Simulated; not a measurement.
System: spinel CdIn2S4. Method: PBE-D3(BJ) (PAW).

Run with plane-wave cutoff 520 eV, 6×6×6 k mesh, Fermi–Dirac smearing 0.01 eV, scalar-relativistic PAW data made under PBE.

A third-order Birch–Murnaghan fit to the energies gives V0 = 23.062 Å³/atom, B0 = 70.2 GPa, B′ = 4.8.

| V (Å³/atom) | P (GPa) |
|---|---|
| 22.142 | ? |
| 22.603 | ? |
| 23.064 | -0.01 |
| 23.526 | -1.33 |
| 23.987 | -2.52 |

Task: Estimate the withheld pressures from this fit; the answers are the runs' own values.

Result: 
- 22.142, P (GPa): 3.15
- 22.603, P (GPa): 1.48

The formula P = (3/2) B0 (x^(7/3) − x^(5/3)) [1 + (3/4)(B′ − 4)(x^(2/3) − 1)] with x = V0/V meets the computed pressures within 0.01 GPa when these rounded values are put in.

Shape and atoms are relaxed at each volume.

Measured, for comparison: bulk modulus 78 GPa (temperature not stated, not corrected to a static lattice, high-pressure X-ray diffraction (their note d); as tabulated in Krasnenko and Brik (2014), arXiv:1310.3228); equilibrium volume per atom 22.73 Å³/atom (temperature not stated, not corrected to a static lattice; as tabulated in Krasnenko and Brik (2014), arXiv:1310.3228). Computed (rounded) less measured: bulk modulus -10 %, equilibrium volume per atom +1.5 %.

Note: the bulk modulus comes from volumes at which shape and atoms were relaxed.

Spin–orbit coupling is not included.

Cost on a shared machine: very roughly 14 core-minutes.
